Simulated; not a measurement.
Zr2Ni in space group I4/mcm (No. 140; Zr on 8h, Ni on 4a), DFT-PBEsol with PAW potentials, all energies at zero smearing, with the estimated change up to a 700 eV cutoff added, with one set of potentials and settings (totals compare only within such a set). Cell of 6 atoms (4 Zr, 2 Ni): -28126.596 eV.

| element | reference phase | E (eV/atom) |
|---|---|---|
| Zr | P6/mmm, 3 atoms in the cell | -4128.6456 |
| Ni | Fm-3m, 1 atoms in the cell, spin-polarised | -5804.9762 |

Formation energy per atom, worked out: (-28126.596 − 4×(-4128.6456) − 2×(-5804.9762))/6 = -0.344 eV/atom (-33 kJ per mol of atoms), at 0 K, without zero-point energy or fitted corrections.

Measured, for comparison: ΔH_f (eV/atom) -0.32 [room temperature; 298 K; as given in Amanda Wang, Ryan Kingsbury, Matthew McDermott et al., Scientific Reports (2021), doi:10.1038/s41598-021-94550-5] against -0.34. The calculation is for a static lattice.

The first step of the workflow began from a Materials Project structure, measured or hypothetical; the Crystallography Open Database files this formula in space group No. 140, but the cells were not matched. Its standing as an ambient phase is unchecked. Symmetry was held in the PBEsol relaxation; of distortions, only those at the zone centre were tested. The run is not spin-polarised. The references are the lowest solids computed at this level, not always the standard phases.

Potentials: the later of the program's two PAW sets.
